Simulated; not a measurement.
# AlCl2 (doublet): one geometry, many settings at a displaced geometry (v1)

Aim: run AlCl2 (doublet) at one geometry under a spread of methods and options, and see what each costs and gives.

Program: an electronic-structure code, Gaussian basis. Level of theory: the settings change from run to run. These are calculated values, not measurements.

29 further runs of the same task are left out: 12 for a known fault of the program, 5 that didn't finish, 12 set aside as unsound or not needed. Runs told in other sessions of the task aren't counted.

### Step 1. The geometry

The geometry is a PBE0/def2-TZVP stationary point (not a proven minimum) with its atoms shifted at random (size 0.040 Å).

3 atoms, charge 0, spin multiplicity 2.

Atoms are counted from 1 here; the program's logs count them from 0.

Bond lengths: Al1–Cl2 2.104 Å, Al1–Cl3 2.080 Å. Angles: Cl2–Al1–Cl3 117.7°.

### Step 2. HF (ROHF)/STO-3G

Contents of in.yaml:

```yaml
crystal:
  periodic: [false, false, false]
  atoms:
    - {symbol: Al, position_ang: [-0.016768, -0.783174, 0.023513]}
    - {symbol: Cl, position_ang: [-0.017601, 0.268363, -1.798979]}
    - {symbol: Cl, position_ang: [0.030363, 0.327673, 1.781084]}
basis:
  gaussian: {orbitals: STO-3G}
magnetization: {spin_polarized: false, initial_magnetization: 1}
hamiltonian: {xc: hf}
output: {forces: true, orbitals: {seedname: orbitals}}
```

Launch:

```console
> dft run in.yaml --threads 1 --pin off --events-out ev --progress --plain --max-ram 2393MiB
```

The log of the run:

```text
Functional definition: HF
  name "HF"
  cite "Fock, Z. Phys. 61, 126 (1930) doi:10.1007/BF01340294"
  parent pbe
  exchange = exact_x
  correlation = 0
283 factors; integrals over basis functions are off by at most 8.3e-6 eV
mean field evaluation 1: about -31245.1537 eV, gradient 1.7e1 eV
mean field evaluation 2: about -31245.1699 eV, gradient 1.7e1 eV
mean field evaluation 4: about -31247.1147 eV, gradient 1.0e0 eV
mean field evaluation 8: about -31247.1363 eV, gradient 2.5e-5 eV
mean field -31247.13628550 eV, -1148.3110784224 hartree, gradient 2.5e-5 eV, S^2 0.750000; 0 other end points of the search recorded, 0 dependent functions left out
the calculation of the forces begins
reference -31247.13628550 eV, -1148.3110784224 hartree; 24, 23 occupied and 3, 4 virtual orbitals, 283 factors
Total energy: -31247.13628550 eV, -1148.3110784224 hartree
Atom 0 at    -0.016768    -0.783174     0.023513 Å, force    -0.013423    -0.361331    -0.425335 eV/Å
Atom 1 at    -0.017601     0.268363    -1.798979 Å, force     0.005224     0.050649     0.316039 eV/Å
Atom 2 at     0.030363     0.327673     1.781084 Å, force     0.008198     0.310682     0.109296 eV/Å
Dipole moment:    -0.018704    -0.881745     0.039840 e Å
```

Run time: 0.15 s. Hardware: 1 thread of Intel Xeon 6975P-C, shared host.

### Step 3. CCSD on UHF/STO-3G

Edit in.yaml of step 2 so:

```diff
@@ -8,4 +8,4 @@
   gaussian: {orbitals: STO-3G}
-magnetization: {spin_polarized: false, initial_magnetization: 1}
-hamiltonian: {xc: hf}
-output: {forces: true, orbitals: {seedname: orbitals}}
+magnetization: {spin_polarized: true, initial_magnetization: 1}
+correlation: {method: ccsd, electrons: outside_noble_gas}
+output: {forces: true}
```

The command is unchanged.

The log of the run, shortened:

```text
Functional definition: HF
  name "HF"
  cite "Fock, Z. Phys. 61, 126 (1930) doi:10.1007/BF01340294"
  parent pbe
[...]
283 factors; integrals over basis functions are off by at most 8.3e-6 eV
[...]
mean field -31247.15949721 eV, -1148.3119314370 hartree, gradient 4.6e-6 eV, S^2 0.753426; 0 other end points of the search recorded, 0 dependent functions left out
15 core orbitals not correlated: weight in the atoms' cores, before any rotation towards them, 0.999 or more for the frozen orbitals, at most 0.000 for the correlated occupied ones
reference -31247.15949721 eV, -1148.3119314370 hartree; 9, 8 occupied and 3, 4 virtual orbitals, 283 factors
second order -0.55139343 eV of doubles, -0.00000000 eV of singles
cycle   1  -0.63742863 eV  change   -8.6e-2 eV  update   4.5e-2
[...]
cycle  10  -0.72267449 eV  change    1.5e-6 eV  update   2.7e-6
[...]
Total energy: -31247.88217170 eV, -1148.3384892346 hartree
Atom 0 at    -0.016768    -0.783174     0.023513 Å, force    -0.017719    -0.565335    -0.413755 eV/Å
Atom 1 at    -0.017601     0.268363    -1.798979 Å, force     0.004445     0.150634     0.089037 eV/Å
Atom 2 at     0.030363     0.327673     1.781084 Å, force     0.013274     0.414702     0.324718 eV/Å
Dipole moment:    -0.016851    -0.794463     0.036079 e Å
```

Run time: 0.3 s. Hardware: 1 thread of Intel Xeon 6975P-C, shared host.

From the report: ⟨S²⟩ of the determinant 0.753 (pure doublet: 0.75); correlation -0.7227 eV; T1 0.010; largest double amplitude 0.04.

### Step 4. BCCD on UHF/cc-pVDZ

Edit in.yaml of step 3 so:

```diff
@@ -7,5 +7,5 @@
 basis:
-  gaussian: {orbitals: STO-3G}
+  gaussian: {orbitals: cc-pVDZ}
 magnetization: {spin_polarized: true, initial_magnetization: 1}
-correlation: {method: ccsd, electrons: outside_noble_gas}
-output: {forces: true}
+correlation: {method: bccd, electrons: outside_noble_gas}
+scf: {lower_state_search: light}
```

Launched as before.

The log of the run, shortened:

```text
Functional definition: HF
  name "HF"
  cite "Fock, Z. Phys. 61, 126 (1930) doi:10.1007/BF01340294"
  parent pbe
[...]
570 factors; integrals over basis functions are off by at most 4.6e-4 eV
[...]
mean field -31593.60456398 eV, -1161.0435528119 hartree, gradient 2.0e-6 eV, S^2 0.753145; 0 other end points of the search recorded, 0 dependent functions left out
15 core orbitals not correlated: weight in the atoms' cores, before any rotation towards them, 1.000 or more for the frozen orbitals, at most 0.000 for the correlated occupied ones
reference -31593.60456398 eV, -1161.0435528119 hartree; 9, 8 occupied and 30, 31 virtual orbitals, 570 factors
second order -8.31241651 eV of doubles, -0.00000000 eV of singles
cycle   1  -8.84947477 eV  change   -5.4e-1 eV  update   6.0e-2
[...]
cycle  10  -9.02271761 eV  change   -1.6e-6 eV  update   7.9e-6
Total energy: -31602.62728159 eV, -1161.3751315683 hartree
```

Wall time 1.2 s (1 thread of Intel Xeon 6975P-C, shared host).

From the report: ⟨S²⟩ of the determinant 0.753 (pure doublet: 0.75); correlation -9.0227 eV; largest double amplitude 0.02.

### Step 5. CCSD on ROHF/def2-SVP

Contents of in.yaml:

```yaml
crystal:
  periodic: [false, false, false]
  atoms:
    - {symbol: Al, position_ang: [-0.016768, -0.783174, 0.023513]}
    - {symbol: Cl, position_ang: [-0.017601, 0.268363, -1.798979]}
    - {symbol: Cl, position_ang: [0.030363, 0.327673, 1.781084]}
basis:
  gaussian: {orbitals: def2-SVP}
magnetization: {spin_polarized: false, initial_magnetization: 1}
hamiltonian: {pseudopotentials: {relativity: none}}
correlation: {method: ccsd, electrons: outside_noble_gas}
```

Same command.

The log of the run, shortened:

```text
Functional definition: HF
  name "HF"
  cite "Fock, Z. Phys. 61, 126 (1930) doi:10.1007/BF01340294"
  parent pbe
[...]
475 factors; integrals over basis functions are off by at most 8.6e-4 eV
[...]
mean field -31583.40165572 eV, -1160.6686028492 hartree, gradient 5.1e-6 eV, S^2 0.750000; 0 other end points of the search recorded, 0 dependent functions left out
[...]
15 core orbitals not correlated: weight in the atoms' cores, before any rotation towards them, 1.000 or more for the frozen orbitals, at most 0.000 for the correlated occupied ones
reference -31583.40165572 eV, -1160.6686028492 hartree; 9, 8 occupied and 30, 31 virtual orbitals, 475 factors
second order -8.20459772 eV of doubles, -0.01344016 eV of singles
cycle   1  -8.75828026 eV  change   -5.4e-1 eV  update   6.0e-2
[...]
cycle   9  -8.95943418 eV  change    1.1e-5 eV  update   2.1e-5
Total energy: -31592.36108990 eV, -1160.9978559823 hartree
```

It took 0.78 s on 1 thread of Intel Xeon 6975P-C, shared host.

From the report: correlation -8.9594 eV; T1 0.015; largest double amplitude 0.02.

### Step 6. NEVPT2(5,4)/def2-SVP

Edit in.yaml of step 5 so:

```diff
@@ -9,3 +9,4 @@
 magnetization: {spin_polarized: false, initial_magnetization: 1}
-hamiltonian: {pseudopotentials: {relativity: none}}
-correlation: {method: ccsd, electrons: outside_noble_gas}
+correlation: {method: sc_nevpt2, electrons: valence, active_space: {window: {electrons: 5, orbitals: 4}}}
+accuracy: high
+scf: {lower_state_search: off}
```

Launched as before.

The log of the run, shortened:

```text
Functional definition: HF
  name "HF"
  cite "Fock, Z. Phys. 61, 126 (1930) doi:10.1007/BF01340294"
  parent pbe
[...]
935 factors; integrals over basis functions are off by at most 4.0e-9 eV
[...]
mean field -31583.40177849 eV, -1160.6686073608 hartree, gradient 5.0e-8 eV, S^2 0.750000; 0 other end points of the search recorded, 0 dependent functions left out
reference -31583.40177849 eV, -1160.6686073608 hartree; 24, 23 occupied and 30, 31 virtual orbitals, 935 factors
state -31583.66181225 eV, -1160.6781634254 hartree
state -31583.66181225 eV, -1160.6781634254 hartree; corrected -31591.49838678 eV, -1160.9661522273 hartree
Total energy: -31591.49838678 eV, -1160.9661522273 hartree
Checks for a lower state left out: stability, starts, cluster_reference, orbital_swaps, neighbouring_geometries, increment
```

Run time: 3.2 s. Hardware: 1 thread of Intel Xeon 6975P-C, shared host.

From the report: 24 determinants; active occupations 2.00, 1.99, 1.00, 0.01.

### Step 7. MP2 on ROHF/cc-pVDZ

Contents of in.yaml:

```yaml
crystal:
  periodic: [false, false, false]
  atoms:
    - {symbol: Al, position_ang: [-0.016768, -0.783174, 0.023513]}
    - {symbol: Cl, position_ang: [-0.017601, 0.268363, -1.798979]}
    - {symbol: Cl, position_ang: [0.030363, 0.327673, 1.781084]}
basis:
  gaussian: {orbitals: cc-pVDZ}
magnetization: {spin_polarized: false, initial_magnetization: 1}
correlation: {method: mp2, electrons: valence}
```

Same command.

The log of the run:

```text
Functional definition: HF
  name "HF"
  cite "Fock, Z. Phys. 61, 126 (1930) doi:10.1007/BF01340294"
  parent pbe
  exchange = exact_x
  correlation = 0
570 factors; integrals over basis functions are off by at most 4.6e-4 eV
mean field evaluation 1: about -31592.2922 eV, gradient 1.5e1 eV
mean field evaluation 2: about -31592.2966 eV, gradient 1.5e1 eV
mean field evaluation 4: about -31593.5511 eV, gradient 1.3e0 eV
mean field evaluation 8: about -31593.5815 eV, gradient 6.1e-4 eV
mean field -31593.58153040 eV, -1161.0427063434 hartree, gradient 1.8e-6 eV, S^2 0.750000; 0 other end points of the search recorded, 0 dependent functions left out
mean field evaluation 16: about -31593.5978 eV, gradient 4.8e-1 eV
15 core orbitals not correlated: weight in the atoms' cores, before any rotation towards them, 1.000 or more for the frozen orbitals, at most 0.000 for the correlated occupied ones
reference -31593.58153040 eV, -1161.0427063434 hartree; 9, 8 occupied and 30, 31 virtual orbitals, 570 factors
second order -8.31538654 eV of doubles, -0.01363832 eV of singles
Total energy: -31601.91055527 eV, -1161.3487923617 hartree
```

Run time: 0.54 s. Hardware: 1 thread of Intel Xeon 6975P-C, shared host.

### Step 8. CCSD on UHF/cc-pVDZ

Edit in.yaml of step 7 so:

```diff
@@ -8,3 +8,3 @@
   gaussian: {orbitals: cc-pVDZ}
-magnetization: {spin_polarized: false, initial_magnetization: 1}
-correlation: {method: mp2, electrons: valence}
+magnetization: {spin_polarized: true, initial_magnetization: 1}
+correlation: {method: ccsd, electrons: outside_noble_gas}
```

Same command.

The log of the run, shortened:

```text
Functional definition: HF
  name "HF"
  cite "Fock, Z. Phys. 61, 126 (1930) doi:10.1007/BF01340294"
  parent pbe
[...]
570 factors; integrals over basis functions are off by at most 4.6e-4 eV
[...]
mean field -31593.60456398 eV, -1161.0435528119 hartree, gradient 2.0e-6 eV, S^2 0.753145; 0 other end points of the search recorded, 0 dependent functions left out
15 core orbitals not correlated: weight in the atoms' cores, before any rotation towards them, 1.000 or more for the frozen orbitals, at most 0.000 for the correlated occupied ones
reference -31593.60456398 eV, -1161.0435528119 hartree; 9, 8 occupied and 30, 31 virtual orbitals, 570 factors
second order -8.31241651 eV of doubles, -0.00000000 eV of singles
cycle   1  -8.83908006 eV  change   -5.3e-1 eV  update   6.0e-2
[...]
cycle   9  -9.03167550 eV  change    6.8e-6 eV  update   2.1e-5
Total energy: -31602.63623948 eV, -1161.3754607648 hartree
```

Run time: 0.87 s. Hardware: 1 thread of Intel Xeon 6975P-C, shared host.

From the report: ⟨S²⟩ of the determinant 0.753 (pure doublet: 0.75); correlation -9.0317 eV; T1 0.013; largest double amplitude 0.02.

### Step 9. CASCI(5,5)/STO-3G

Contents of in.yaml:

```yaml
crystal:
  periodic: [false, false, false]
  atoms:
    - {symbol: Al, position_ang: [-0.016768, -0.783174, 0.023513]}
    - {symbol: Cl, position_ang: [-0.017601, 0.268363, -1.798979]}
    - {symbol: Cl, position_ang: [0.030363, 0.327673, 1.781084]}
basis:
  gaussian: {orbitals: STO-3G}
magnetization: {spin_polarized: false, initial_magnetization: 1}
correlation: {active_space: {window: {electrons: 5, orbitals: 5}, fixed_orbitals: true}}
output: {forces: true}
```

The command is unchanged.

The log of the run, shortened:

```text
Functional definition: HF
  name "HF"
  cite "Fock, Z. Phys. 61, 126 (1930) doi:10.1007/BF01340294"
  parent pbe
[...]
283 factors; integrals over basis functions are off by at most 8.3e-6 eV
[...]
mean field -31247.13628550 eV, -1148.3110784224 hartree, gradient 6.7e-6 eV, S^2 0.750000; 0 other end points of the search recorded, 0 dependent functions left out
reference -31247.13628550 eV, -1148.3110784224 hartree; 24, 23 occupied and 3, 4 virtual orbitals, 283 factors
state -31247.16294370 eV, -1148.3120580932 hartree
[...]
Total energy: -31247.16294370 eV, -1148.3120580932 hartree
Atom 0 at    -0.016768    -0.783174     0.023513 Å, force    -0.012631    -0.335757    -0.407388 eV/Å
Atom 1 at    -0.017601     0.268363    -1.798979 Å, force     0.005290     0.043932     0.332311 eV/Å
Atom 2 at     0.030363     0.327673     1.781084 Å, force     0.007341     0.291825     0.075076 eV/Å
Dipole moment:    -0.018772    -0.880118     0.031944 e Å
```

Run time: 0.18 s. Hardware: 1 thread of Intel Xeon 6975P-C, shared host.

From the report: 52 determinants; active occupations 2.00, 2.00, 1.00, 0.00, 0.00.

### Step 10. BCCD on UHF/cc-pVDZ

Contents of in.yaml:

```yaml
crystal:
  periodic: [false, false, false]
  atoms:
    - {symbol: Al, position_ang: [-0.016768, -0.783174, 0.023513]}
    - {symbol: Cl, position_ang: [-0.017601, 0.268363, -1.798979]}
    - {symbol: Cl, position_ang: [0.030363, 0.327673, 1.781084]}
basis:
  gaussian: {orbitals: cc-pVDZ, fitting: {mean_field: def2-universal-jkfit}}
magnetization: {spin_polarized: true, initial_magnetization: 1}
correlation: {method: bccd, electrons: outside_noble_gas}
output: {forces: true}
```

Same command.

The log of the run, shortened:

```text
Functional definition: HF
  name "HF"
  cite "Fock, Z. Phys. 61, 126 (1930) doi:10.1007/BF01340294"
  parent pbe
[...]
384 factors; integrals over basis functions are off by at most 3.7e-2 eV
[...]
mean field -31593.60321932 eV, -1161.0435033967 hartree, gradient 1.5e-6 eV, S^2 0.753146; 0 other end points of the search recorded, 0 dependent functions left out
15 core orbitals not correlated: weight in the atoms' cores, before any rotation towards them, 1.000 or more for the frozen orbitals, at most 0.000 for the correlated occupied ones
reference -31593.60321932 eV, -1161.0435033967 hartree; 9, 8 occupied and 30, 31 virtual orbitals, 384 factors
second order -8.31265339 eV of doubles, -0.00000000 eV of singles
cycle   1  -8.85015544 eV  change   -5.4e-1 eV  update   6.0e-2
[...]
cycle  12  -9.02379007 eV  change    9.7e-7 eV  update   1.0e-6
[...]
Total energy: -31602.62700939 eV, -1161.3751215651 hartree
Atom 0 at    -0.016768    -0.783174     0.023513 Å, force    -0.020885    -0.747583    -0.351774 eV/Å
Atom 1 at    -0.017601     0.268363    -1.798979 Å, force    -0.001677     0.248837    -0.544783 eV/Å
Atom 2 at     0.030363     0.327673     1.781084 Å, force     0.022561     0.498746     0.896557 eV/Å
Dipole moment:    -0.006637    -0.322670     0.030485 e Å
```

Wall time 2.8 s (1 thread of Intel Xeon 6975P-C, shared host).

From the report: ⟨S²⟩ of the determinant 0.753 (pure doublet: 0.75); correlation -9.0238 eV; largest double amplitude 0.02.

### Step 11. All runs side by side

Where basis and cores are those of an earlier UCCSDT(Q)/cc-pVDZ run (-31602.8745 eV), and the records show the same count of frozen orbitals and kind of state, the miss against it is given; a blank cell means that this couldn't be shown.

| level | correlated | functions | energy (eV) | from UCCSDT(Q) (meV) | time |
| --- | --- | --- | --- | --- | --- |
| HF (ROHF)/STO-3G |  | 27 | -31247.1363 |  | 0.15 s |
| CCSD on UHF/STO-3G | outside noble gas | 27 | -31247.8822 |  | 0.3 s |
| BCCD on UHF/cc-pVDZ | outside noble gas | 54 | -31602.6273 | 247.2 | 1.2 s |
| CCSD on ROHF/def2-SVP | outside noble gas | 54 | -31592.3611 |  | 0.78 s |
| NEVPT2(5,4)/def2-SVP | valence | 54 | -31591.4984 |  | 3.2 s |
| MP2 on ROHF/cc-pVDZ | valence | 54 | -31601.9106 | 963.9 | 0.54 s |
| CCSD on UHF/cc-pVDZ | outside noble gas | 54 | -31602.6362 | 238.3 | 0.87 s |
| CASCI(5,5)/STO-3G |  | 27 | -31247.1629 |  | 0.18 s |
| BCCD on UHF/cc-pVDZ | outside noble gas | 54 | -31602.6270 | 247.5 | 2.8 s |

### Step 12. Outcome

| quantity | value |
| --- | --- |
| runs | 9 |
| quickest | HF (ROHF)/STO-3G, 0.15 s |
| slowest | NEVPT2(5,4)/def2-SVP, 3.2 s |

What this shows: Total energies in different bases, with other cores or another treatment of relativity can't be set against each other. NEVPT2(5,4)/def2-SVP took 21 times as long as HF (ROHF)/STO-3G; the jobs differ in more than the method. Among the correlated runs with a miss given, it spans +238 to +964 meV.
